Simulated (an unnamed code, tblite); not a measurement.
Ladder of methods for the c axis length of tetradymite Bi2Se3

Reference value: 28.636 Å (measured, temperature not stated, no zero-point or thermal correction; as tabulated in Luo et al. (2012), arXiv:1308.1523).

| level (code) | value (Å) | difference (%) |
|---|---|---|
| GFN1-xTB (tblite) | 27.365 | -4.44 |
| PBE (unnamed code) | 31.380 | +9.58 |
| PBE-D3(BJ) (unnamed code) | 28.475 | -0.56 |
| r²SCAN+rVV10 (unnamed code) | 29.286 | +2.27 |
| PBE0-D4 (unnamed code) | 28.618 | -0.06 |

The reference's temperature isn't stated, so close values are not ranked against it. Off by more than 1.75 %, or 2.45 % on the side where a correction would as a rule narrow the miss (bounds picked here): PBE (+9.58 %), GFN1-xTB (-4.44 %), r²SCAN+rVV10 (+2.27 %).

The measured value isn't corrected to a static lattice, so vibrations enter the comparison.  Density-functional levels without +SOC have no spin–orbit coupling. GFN1-xTB: the method was fitted mainly to molecules. GFN1-xTB: the run uses a supercell at the zone centre in place of a k mesh. PBE: for a layered or molecular solid the relaxed cell lies over 5 % above the published volume, where the minimum can be shallow. PBE: the cell comes from a level without a dispersion term, which matters for the spacing of layers, chains or molecules. Cutoffs and k meshes differ between the levels. The unnamed code's density-functional and Hartree–Fock values are scalar-relativistic unless marked +SOC, with PAW data made under PBE.

Differences are worked out from the printed values.

The unnamed code is an electronic-structure program.
